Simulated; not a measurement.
# CH₂N₂: one molecule under many settings

How do the results and run time of CH₂N₂ respond when the settings are drawn wide?

Program: an electronic-structure code, Gaussian basis. Level of theory: the settings change from run to run. These are calculated values, not measurements.

## (1) The molecule

An earlier PBE0-D4 in a triple-zeta def2 set relaxation fixed the geometry.

SMILES `N=C=N`, 5 atoms, charge 0, spin multiplicity 1.

Atoms are counted from 1 here; the program's logs count them from 0.

Bond lengths: N1–C2 1.217 Å, N1–H4 1.010 Å, C2–N3 1.217 Å, N3–H5 1.010 Å. Angles: C2–N1–H4 119.5°, N1–C2–N3 171.2°, C2–N3–H5 119.5°.

## (2) RPBE/pcseg-2

Set apart from the defaults: relativity set to scalar.

in.yaml reads:

```yaml
crystal:
  periodic: [false, false, false]
  atoms:
    - {symbol: N, position_ang: [-1.211747, -0.218193, -0.051266]}
    - {symbol: C, position_ang: [0.002652, -0.150372, -0.091018]}
    - {symbol: N, position_ang: [1.208470, -0.241367, -0.227648]}
    - {symbol: H, position_ang: [-1.762822, 0.608214, -0.234881]}
    - {symbol: H, position_ang: [1.813347, -0.071983, 0.563415]}
basis:
  gaussian: {orbitals: pcseg-2}
hamiltonian: {xc: {name: RPBE}, pseudopotentials: {relativity: scalar}}
```

Command:

```
> dft run in.yaml --threads 4 --pin off --events-out ev --progress --plain --max-ram 10444MiB
```

Output:

```text
Functional definition: RPBE
  name "RPBE"
  cite "Hammer, Hansen & Nørskov, Phys. Rev. B 59, 7413 (1999) doi:10.1103/PhysRevB.59.7413"
  cite "Perdew, Burke & Ernzerhof, Phys. Rev. Lett. 77, 3865 (1996) doi:10.1103/PhysRevLett.77.3865"
  parameter kappa = 0.804
  parameter beta = 0.06672455060314922
  exchange = rpbe_x(kappa = kappa, mu = beta*pi^2/3)
  correlation = pbe_c(beta = beta)
568 factors; their error is unknown
mean field evaluation 1: about -4043.4857 eV, gradient 6.9e1 eV
mean field evaluation 2: about -4028.7418 eV, gradient 1.0e2 eV
mean field evaluation 4: about -4052.5565 eV, gradient 7.9e0 eV
mean field evaluation 8: about -4052.6994 eV, gradient 2.6e-2 eV
mean field evaluation 16: about -4052.6582 eV, gradient 8.3e-5 eV
mean field -4052.65815405 eV, -148.9324401710 hartree, gradient 8.3e-5 eV, S^2 0.000000; 0 other end points of the search recorded, 0 dependent functions left out
reference -4052.65818758 eV, -148.9324414032 hartree; 11, 11 occupied and 107, 107 virtual orbitals, 568 factors
Total energy: -4052.65818758 eV, -148.9324414032 hartree
Relativity: scalar
```

Wall time 1.2 s (4 threads of Arm Neoverse N1, shared host).

## (3) B3LYP/aug-pcseg-2

Set apart from the defaults: charge +1, multiplicity 2, atoms shaken by 0.03 Å.

in.yaml reads:

```yaml
crystal:
  periodic: [false, false, false]
  atoms:
    - {symbol: N, position_ang: [-1.204110, -0.227171, -0.019314]}
    - {symbol: C, position_ang: [-0.003717, -0.236274, -0.018037]}
    - {symbol: N, position_ang: [1.226805, -0.233600, -0.206608]}
    - {symbol: H, position_ang: [-1.750574, 0.627493, -0.227018]}
    - {symbol: H, position_ang: [1.819642, -0.094952, 0.523381]}
basis:
  gaussian: {orbitals: aug-pcseg-2}
total_charge: 1
magnetization: {spin_polarized: true, initial_magnetization: 1}
hamiltonian: {xc: {name: B3LYP}}
```

Same command.

Output (excerpt; [...] marks lines left out):

```text
Functional definition: B3LYP
  name "B3LYP"
  cite "Stephens, Devlin, Chabalowski & Frisch, J. Phys. Chem. 98, 11623 (1994) doi:10.1021/j100096a001"
  cite "Becke, Phys. Rev. A 38, 3098 (1988) doi:10.1103/PhysRevA.38.3098"
  cite "Lee, Yang & Parr, Phys. Rev. B 37, 785 (1988) doi:10.1103/PhysRevB.37.785"
  cite "Vosko, Wilk & Nusair, Can. J. Phys. 58, 1200 (1980) doi:10.1139/p80-159"
[...]
690 factors; their error is unknown
[...]
mean field -4039.53306680 eV, -148.4501021111 hartree, gradient 1.5e-5 eV, S^2 0.778936; 2 other end points of the search recorded, 0 dependent functions left out
reference -4039.53325735 eV, -148.4501091137 hartree; 11, 10 occupied and 173, 174 virtual orbitals, 690 factors
Total energy: -4039.53325735 eV, -148.4501091137 hartree
```

Run time: 8 s. Hardware: 4 threads of Arm Neoverse N1, shared host; peak memory 0.44 GiB.

⟨S²⟩ 0.779.

## (4) revPBE0/6-31G

in.yaml reads:

```yaml
crystal:
  periodic: [false, false, false]
  atoms:
    - {symbol: N, position_ang: [-1.211747, -0.218193, -0.051266]}
    - {symbol: C, position_ang: [0.002652, -0.150372, -0.091018]}
    - {symbol: N, position_ang: [1.208470, -0.241367, -0.227648]}
    - {symbol: H, position_ang: [-1.762822, 0.608214, -0.234881]}
    - {symbol: H, position_ang: [1.813347, -0.071983, 0.563415]}
basis:
  gaussian: {orbitals: 6-31G}
hamiltonian: {xc: {name: revPBE0}}
output: {forces: true}
```

Same command.

Output (excerpt; [...] marks lines left out):

```text
Functional definition: revPBE0
  name "revPBE0"
  cite "Zhang & Yang, Phys. Rev. Lett. 80, 890 (1998) doi:10.1103/PhysRevLett.80.890"
  cite "Adamo & Barone, J. Chem. Phys. 110, 6158 (1999) doi:10.1063/1.478522"
  cite "Perdew, Burke & Ernzerhof, Phys. Rev. Lett. 77, 3865 (1996) doi:10.1103/PhysRevLett.77.3865"
[...]
455 factors; integrals over basis functions are off by at most 2.1e-4 eV
[...]
mean field -4044.91120677 eV, -148.6477451094 hartree, gradient 2.7e-5 eV, S^2 0.000000; 0 other end points of the search recorded, 0 dependent functions left out
[...]
reference -4044.91122402 eV, -148.6477457435 hartree; 11, 11 occupied and 20, 20 virtual orbitals, 455 factors
Total energy: -4044.91122402 eV, -148.6477457435 hartree
Atom 0 at    -1.211747    -0.218193    -0.051266 Å, force    -1.347160     0.218949    -0.060675 eV/Å
Atom 1 at     0.002652    -0.150372    -0.091018 Å, force    -0.004273    -0.079084    -0.048242 eV/Å
Atom 2 at     1.208470    -0.241367    -0.227648 Å, force     1.355738    -0.060194     0.157518 eV/Å
Atom 3 at    -1.762822     0.608214    -0.234881 Å, force    -0.517649    -0.027486     0.001115 eV/Å
Atom 4 at     1.813347    -0.071983     0.563415 Å, force     0.513344    -0.052185    -0.049715 eV/Å
Dipole moment:     0.024570     0.454738     0.277397 e Å
```

Run time: 0.4 s. Hardware: 4 threads of Arm Neoverse N1, shared host.

Largest force 1.366 eV/Å, dipole 2.56 D.

## (5) PBE-QIDH/def2-mTZVP

This run has multiplicity 3, the search for lower states set to off.

in.yaml, as its differences from that of step 4:

```diff
@@ -9,4 +9,6 @@
 basis:
-  gaussian: {orbitals: 6-31G}
-hamiltonian: {xc: {name: revPBE0}}
+  gaussian: {orbitals: def2-mTZVP}
+magnetization: {spin_polarized: true, initial_magnetization: 2}
+hamiltonian: {xc: {name: PBE-QIDH}}
+scf: {lower_state_search: off}
 output: {forces: true}
```

The command is unchanged.

Output (excerpt; [...] marks lines left out):

```text
Functional definition: PBE-QIDH
  name "PBE-QIDH"
  cite "Brémond, Sancho-García, Pérez-Jiménez & Adamo, J. Chem. Phys. 141, 031101 (2014) doi:10.1063/1.4890314"
  cite "Perdew, Burke & Ernzerhof, Phys. Rev. Lett. 77, 3865 (1996) doi:10.1103/PhysRevLett.77.3865"
[...]
561 factors; integrals over basis functions are off by at most 9.3e-4 eV
[...]
mean field -4032.91180124 eV, -148.2067750898 hartree, gradient 7.1e-10 eV, S^2 2.012290; 0 other end points of the search recorded, 0 dependent functions left out
3 core orbitals not correlated: weight in the atoms' cores, before any rotation towards them, 1.000 or more for the frozen orbitals, at most 0.000 for the correlated occupied ones
reference -4032.91181067 eV, -148.2067754363 hartree; 9, 7 occupied and 51, 53 virtual orbitals, 561 factors
second order -13.23180854 eV of doubles, -0.00000000 eV of singles
[...]
Total energy: -4037.32241352 eV, -148.3688621013 hartree
Atom 0 at    -1.211747    -0.218193    -0.051266 Å, force    -4.697129    -0.913633    -0.976178 eV/Å
Atom 1 at     0.002652    -0.150372    -0.091018 Å, force     0.093012     1.721433     1.050099 eV/Å
Atom 2 at     1.208470    -0.241367    -0.227648 Å, force     4.558584    -1.650529    -0.587997 eV/Å
Atom 3 at    -1.762822     0.608214    -0.234881 Å, force    -0.826512     0.363535     0.427062 eV/Å
Atom 4 at     1.813347    -0.071983     0.563415 Å, force     0.872046     0.479193     0.087015 eV/Å
Dipole moment:     0.012068     0.223342     0.136242 e Å
Checks for a lower state left out: starts, cluster_reference, orbital_swaps, neighbouring_geometries, increment
```

Run time: 4.4 s. Hardware: 4 threads of Arm Neoverse N1, shared host.

Largest force 4.884 eV/Å, dipole 1.26 D, ⟨S²⟩ 2.012.

## (6) PBE-QIDH/def2-mTZVP

This run has coordinates scaled by 1.12.

in.yaml reads:

```yaml
crystal:
  periodic: [false, false, false]
  atoms:
    - {symbol: N, position_ang: [-1.357157, -0.244376, -0.057418]}
    - {symbol: C, position_ang: [0.002970, -0.168417, -0.101941]}
    - {symbol: N, position_ang: [1.353487, -0.270330, -0.254966]}
    - {symbol: H, position_ang: [-1.974360, 0.681200, -0.263067]}
    - {symbol: H, position_ang: [2.030949, -0.080621, 0.631024]}
basis:
  gaussian: {orbitals: def2-mTZVP}
hamiltonian: {xc: {name: PBE-QIDH}}
output: {forces: true}
```

The command is unchanged.

Output (excerpt; [...] marks lines left out):

```text
Functional definition: PBE-QIDH
  name "PBE-QIDH"
  cite "Brémond, Sancho-García, Pérez-Jiménez & Adamo, J. Chem. Phys. 141, 031101 (2014) doi:10.1063/1.4890314"
  cite "Perdew, Burke & Ernzerhof, Phys. Rev. Lett. 77, 3865 (1996) doi:10.1103/PhysRevLett.77.3865"
[...]
557 factors; integrals over basis functions are off by at most 1.0e-3 eV
[...]
mean field -4036.21658953 eV, -148.3282238193 hartree, gradient 6.6e-6 eV, S^2 0.000000; 0 other end points of the search recorded, 0 dependent functions left out
3 core orbitals not correlated: weight in the atoms' cores, before any rotation towards them, 1.000 or more for the frozen orbitals, at most 0.000 for the correlated occupied ones
reference -4036.21659790 eV, -148.3282241271 hartree; 8, 8 occupied and 52, 52 virtual orbitals, 557 factors
second order -15.88773609 eV of doubles, -0.00000000 eV of singles
[...]
Total energy: -4041.51250993 eV, -148.5228453045 hartree
Atom 0 at    -1.357157    -0.244376    -0.057418 Å, force     5.855144     2.388482    -0.797895 eV/Å
Atom 1 at     0.002970    -0.168417    -0.101941 Å, force     0.000179     0.003311     0.002020 eV/Å
Atom 2 at     1.353487    -0.270330    -0.254966 Å, force    -5.680824     0.837780     2.765963 eV/Å
Atom 3 at    -1.974360     0.681200    -0.263067 Å, force     2.597947    -2.687622     0.535821 eV/Å
Atom 4 at     2.030949    -0.080621     0.631024 Å, force    -2.772445    -0.541951    -2.505909 eV/Å
Dipole moment:     0.022972     0.425151     0.259349 e Å
```

Run time: 1.4 s. Hardware: 4 threads of Arm Neoverse N1, shared host.

Largest force 6.374 eV/Å, dipole 2.39 D.

## (7) B3LYP5/def2-TZVPP

This run has density fitting with cc-pVTZ-jkfit.

in.yaml reads:

```yaml
crystal:
  periodic: [false, false, false]
  atoms:
    - {symbol: N, position_ang: [-1.211747, -0.218193, -0.051266]}
    - {symbol: C, position_ang: [0.002652, -0.150372, -0.091018]}
    - {symbol: N, position_ang: [1.208470, -0.241367, -0.227648]}
    - {symbol: H, position_ang: [-1.762822, 0.608214, -0.234881]}
    - {symbol: H, position_ang: [1.813347, -0.071983, 0.563415]}
basis:
  gaussian: {orbitals: def2-TZVPP, fitting: {mean_field: cc-pVTZ-jkfit}}
hamiltonian: {xc: {name: B3LYP5}}
```

Launched as before.

Output (excerpt; [...] marks lines left out):

```text
Functional definition: B3LYP5
  name "B3LYP5"
  cite "Stephens, Devlin, Chabalowski & Frisch, J. Phys. Chem. 98, 11623 (1994) doi:10.1021/j100096a001"
  cite "Becke, Phys. Rev. A 38, 3098 (1988) doi:10.1103/PhysRevA.38.3098"
  cite "Lee, Yang & Parr, Phys. Rev. B 37, 785 (1988) doi:10.1103/PhysRevB.37.785"
  cite "Vosko, Wilk & Nusair, Can. J. Phys. 58, 1200 (1980) doi:10.1139/p80-159"
[...]
297 factors; integrals over basis functions are off by at most 5.7e-1 eV
[...]
mean field -4048.26441828 eV, -148.7709733596 hartree, gradient 5.5e-5 eV, S^2 0.000000; 0 other end points of the search recorded, 0 dependent functions left out
reference -4048.26459488 eV, -148.7709798494 hartree; 11, 11 occupied and 110, 110 virtual orbitals, 297 factors
Total energy: -4048.26459488 eV, -148.7709798494 hartree
```

Wall time 0.65 s (4 threads of Arm Neoverse N1, shared host).

## (8) B2PLYP/ANO-RCC-VTZP

in.yaml, as its differences from that of step 7:

```diff
@@ -9,3 +9,3 @@
 basis:
-  gaussian: {orbitals: def2-TZVPP, fitting: {mean_field: cc-pVTZ-jkfit}}
-hamiltonian: {xc: {name: B3LYP5}}
+  gaussian: {orbitals: ANO-RCC-VTZP}
+hamiltonian: {xc: {name: B2PLYP}}
```

Same command.

Output (excerpt; [...] marks lines left out):

```text
Functional definition: B2PLYP
  name "B2PLYP"
  cite "Grimme, J. Chem. Phys. 124, 034108 (2006) doi:10.1063/1.2148954"
  cite "Becke, Phys. Rev. A 38, 3098 (1988) doi:10.1103/PhysRevA.38.3098"
  cite "Lee, Yang & Parr, Phys. Rev. B 37, 785 (1988) doi:10.1103/PhysRevB.37.785"
[...]
705 factors; integrals over basis functions are off by at most 8.0e-4 eV
[...]
mean field -4044.43302969 eV, -148.6301724259 hartree, gradient 5.1e-6 eV, S^2 0.000000; 0 other end points of the search recorded, 0 dependent functions left out
3 core orbitals not correlated: weight in the atoms' cores, before any rotation towards them, 1.000 or more for the frozen orbitals, at most 0.000 for the correlated occupied ones
reference -4044.43316612 eV, -148.6301774395 hartree; 8, 8 occupied and 107, 107 virtual orbitals, 705 factors
second order -18.72166384 eV of doubles, -0.00000000 eV of singles
Total energy: -4049.48801535 eV, -148.8159397226 hartree
Relativity: scalar
```

Wall time 2.9 s (4 threads of Arm Neoverse N1, shared host).

## (9) SVWN5/def2-TZVPD

Options: finite nuclei, a point charge of 1.00 e beside it, high accuracy.

in.yaml, as its differences from that of step 8:

```diff
@@ -9,3 +9,4 @@
 basis:
-  gaussian: {orbitals: ANO-RCC-VTZP}
-hamiltonian: {xc: {name: B2PLYP}}
+  gaussian: {orbitals: def2-TZVPD, nuclear_model: gaussian, point_charges: [{charge: 1.00, position_ang: [6.175, -0.903, 0.395]}]}
+hamiltonian: {xc: {name: SVWN5}}
+accuracy: high
```

Same command.

Output:

```text
Functional definition: SVWN5
  name "SVWN5"
  cite "Dirac, Proc. Camb. Phil. Soc. 26, 376 (1930) doi:10.1017/S0305004100016108"
  cite "Slater, Phys. Rev. 81, 385 (1951) doi:10.1103/PhysRev.81.385"
  cite "Vosko, Wilk & Nusair, Can. J. Phys. 58, 1200 (1980) doi:10.1139/p80-159"
  exchange = slater_x
  correlation = vwn5_c
2014 factors; integrals over basis functions are off by at most 3.7e-9 eV
mean field evaluation 1: about -4007.1046 eV, gradient 7.2e1 eV
mean field evaluation 2: about -3988.5265 eV, gradient 1.1e2 eV
mean field evaluation 4: about -4016.3453 eV, gradient 1.4e1 eV
mean field evaluation 8: about -4016.7808 eV, gradient 1.8e-1 eV
mean field evaluation 16: about -4016.7808 eV, gradient 4.1e-6 eV
mean field -4016.78083139 eV, -147.6139728817 hartree, gradient 3.8e-8 eV, S^2 0.000000; 0 other end points of the search recorded, 0 dependent functions left out
reference -4016.78083473 eV, -147.6139730046 hartree; 11, 11 occupied and 118, 118 virtual orbitals, 2014 factors
Total energy: -4016.78083473 eV, -147.6139730046 hartree
```

It took 2 s on 4 threads of Arm Neoverse N1, shared host; peak memory 0.31 GiB.

## (10) PBE/aug-cc-pVDZ

Set apart from the defaults: charge -1, multiplicity 2.

in.yaml, as its differences from that of step 9:

```diff
@@ -9,4 +9,6 @@
 basis:
-  gaussian: {orbitals: def2-TZVPD, nuclear_model: gaussian, point_charges: [{charge: 1.00, position_ang: [6.175, -0.903, 0.395]}]}
-hamiltonian: {xc: {name: SVWN5}}
-accuracy: high
+  gaussian: {orbitals: aug-cc-pVDZ}
+total_charge: -1
+magnetization: {spin_polarized: true, initial_magnetization: 1}
+hamiltonian: {xc: {name: PBE}}
+output: {forces: true}
```

Same command.

Output (excerpt; [...] marks lines left out):

```text
Functional definition: PBE
  name "PBE"
  cite "Perdew, Burke & Ernzerhof, Phys. Rev. Lett. 77, 3865 (1996) doi:10.1103/PhysRevLett.77.3865"
  parent pbe
[...]
814 factors; their error is unknown
[...]
mean field -4044.33043300 eV, -148.6264020670 hartree, gradient 3.8e-5 eV, S^2 0.750075; 4 other end points of the search recorded, 0 dependent functions left out
[...]
reference -4044.33046918 eV, -148.6264033967 hartree; 12, 11 occupied and 75, 76 virtual orbitals, 814 factors
Total energy: -4044.33046918 eV, -148.6264033967 hartree
Atom 0 at    -1.211747    -0.218193    -0.051266 Å, force    -1.502059    -0.824494     0.158220 eV/Å
Atom 1 at     0.002652    -0.150372    -0.091018 Å, force     0.013678     0.253145     0.154422 eV/Å
Atom 2 at     1.208470    -0.241367    -0.227648 Å, force     1.438470    -0.352399    -0.876142 eV/Å
Atom 3 at    -1.762822     0.608214    -0.234881 Å, force    -0.476130     0.726456    -0.107599 eV/Å
Atom 4 at     1.813347    -0.071983     0.563415 Å, force     0.526041     0.197291     0.671098 eV/Å
Dipole moment:    -0.038781    -0.717752    -0.437839 e Å
```

It took 3.5 s on 4 threads of Arm Neoverse N1, shared host.

Largest force 1.721 eV/Å, ⟨S²⟩ 0.750.

## (11) All runs side by side

| level | charge | multiplicity | geometry | functions | energy (eV) | time |
| --- | --- | --- | --- | --- | --- | --- |
| RPBE/pcseg-2 | 0 | 1 | relaxed | 118 | -4052.658 | 1.2 s |
| B3LYP/aug-pcseg-2 | 1 | 2 | shaken | 184 | -4039.533 | 8 s |
| revPBE0/6-31G | 0 | 1 | relaxed | 31 | -4044.911 | 0.4 s |
| PBE-QIDH/def2-mTZVP | 0 | 3 | relaxed | 63 | -4037.322 | 4.4 s |
| PBE-QIDH/def2-mTZVP | 0 | 1 | scaled | 63 | -4041.513 | 1.4 s |
| B3LYP5/def2-TZVPP | 0 | 1 | relaxed | 121 | -4048.265 | 0.65 s |
| B2PLYP/ANO-RCC-VTZP | 0 | 1 | relaxed | 118 | -4049.488 | 2.9 s |
| SVWN5/def2-TZVPD | 0 | 1 | relaxed, point charge | 129 | -4016.781 | 2 s |
| PBE/aug-cc-pVDZ | -1 | 2 | relaxed | 87 | -4044.330 | 3.5 s |

## (12) Outcome

| quantity | value |
| --- | --- |
| runs | 9 |
| quickest | revPBE0/6-31G, 0.4 s |
| slowest | B3LYP/aug-pcseg-2, 8 s |
| spread of total energies, same state and geometry | 7.7 eV |

In words: Run time spans a factor of 20, from revPBE0/6-31G to B3LYP/aug-pcseg-2. The jobs differ in tasks and options as well as level. The totals spread over 8 eV; they can't be compared across methods or bases. At the PBE0-D4/def2-TZVP geometry and in the same state, runs without warnings or point charges leave forces up to 1.37 eV/Å (revPBE0/6-31G), against 6.4 eV/Å where the atoms were moved.
